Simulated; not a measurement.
With PBEsol in a plane-wave PAW code, CuCl in the zinc blende structure (F-43m) relaxes to a = 5.290 Å. Cu has 4 nearest neighbours from 2.29 Å (tetrahedral); Cl has 4 nearest neighbours from 2.29 Å (tetrahedral). Its formation energy from the elements is -0.37 eV/atom, with no fitted shifts.

It is gapped at this level: 0.55 eV (direct). The valence maximum lies at Γ and the conduction minimum at Γ. The screened hybrid HSE06 puts the gap at 2.46 eV. The electron mass is 0.20 mₑ (isotropic).

The bulk modulus is 627 kbar. The relaxed-ion elastic constants in GPa are C11 = 71.2, C12 = 58.5, C44 = 15.9. The elastic constants imply a Debye temperature near 201 K. Perturbation theory gives ε∞ = 5.59. Born charges are Cu +1.05, Cl -1.05 e.

Measured, for comparison: gap (eV) 3.39 [0 K or low temperature; 2 K; as given in arXiv:1206.3780] against 0.55; HSE06 2.46; a (Å) 5.409 [0 K or low temperature; extrapolated to low temperature; as given in arXiv:1206.3780] against 5.290; B₀ (GPa) 38.1 [temperature not stated; as given in Abhijith M. Gopakumar, M. K. Gupta, R. Mittal et al., Physical Chemistry Chemical Physics (2017), arXiv:1612.07068] against 62.7. The calculation is for a static lattice.

Symmetry was held in the PBEsol relaxation. No spin polarisation was allowed. The references are the lowest solids computed at this level, not always the standard phases (solids in place of the gases).

Potentials: the later of the program's two PAW sets.
